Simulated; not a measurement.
Chalcopyrite CdSiAs2 (cell taken from a computed entry), treated with HSE06+SOC (PAW).

Run with plane-wave cutoff 460 eV, 6×6×6 k mesh, Fermi–Dirac smearing 0.01 eV, PAW data made under PBE.

Cell (relaxed with PBEsol):

Space group I-42d (No. 122); a = b = 5.8763 Å, c = 10.9592 Å, α = β = γ = 90.00°

```tsv
atom	site	symmetry	x	y	z
Cd	4a	-4..	0.0000	0.0000	0.0000
Si	4b	-4..	0.0000	0.0000	0.5000
As	8d	.2.	0.2872	0.2500	0.1250
```
(The calculation used a cell of 8 atoms; values per cell refer to that cell.)

Question: Give the computed band gap.

Answer: 
* **band gap**: 1.44 eV

Measured, for comparison: band gap 1.55 eV (temperature not stated, not corrected to a static lattice, direct, our sources range from 1.55 to 1.60; as tabulated in Rashkeev et al. (1999), arXiv:cond-mat/9809378).

Note: cell and atoms aren't relaxed at this level (largest force component 0.20 eV/Å, pressure 0.9 GPa).

The computed numbers hold no vibrational or temperature effects.

The program is a quantum-chemistry and plane-wave code.
